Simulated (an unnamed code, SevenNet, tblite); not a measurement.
**Tetradymite Bi2Se3, lattice constant a**

Reference value: 4.143 Å (measured, temperature not stated, no zero-point or thermal correction; as tabulated in Luo et al. (2012), arXiv:1308.1523).

What do GFN1-xTB, SevenNet-l3i5, LDA, PBE, PBE-D3(BJ), r²SCAN, HSE06 give, and how far is each from the reference?


| level (code) | value (Å) | difference (%) |
|---|---|---|
| GFN1-xTB (tblite) | 4.028 | -2.78 |
| SevenNet-l3i5 | 4.189 | +1.11 |
| LDA (unnamed code) | 4.104 | -0.94 |
| PBE (unnamed code) | 4.190 | +1.13 |
| PBE-D3(BJ) (unnamed code) | 4.144 | +0.02 |
| r²SCAN (unnamed code) | 4.164 | +0.51 |
| HSE06 (unnamed code) | 4.145 | +0.05 |

The reference's temperature isn't stated, so close values are not ranked against it. Off by more than 1.25 %, or 1.75 % on the side where a correction would as a rule narrow the miss (bounds picked here): GFN1-xTB (-2.78 %).

The reference isn't brought to a static lattice, while the calculations are for one, so the differences are not the levels' errors alone.  Density-functional levels without +SOC have no spin–orbit coupling. GFN1-xTB: the method was fitted mainly to molecules. GFN1-xTB: the run uses a supercell at the zone centre in place of a k mesh. LDA: LDA has no dispersion term either, though it tends to give short spacings of layers, chains or molecules. LDA: the gap of the solid is closed in this run. SevenNet-l3i5, PBE, r²SCAN, HSE06: for a layered or molecular solid the relaxed cell lies over 5 % above the published volume, where the minimum can be shallow. PBE, r²SCAN, HSE06: the cell comes from a level without a dispersion term, which matters for the spacing of layers, chains or molecules. Cutoffs and k meshes differ between the levels. The unnamed code's density-functional and Hartree–Fock values are scalar-relativistic unless marked +SOC, with PAW data made under PBE.

Machine-learned potentials (SevenNet-l3i5) are trained on DFT data: a solid inside that data is no test of them.

Differences are worked out from the printed values.

The unnamed code is a first-principles code.
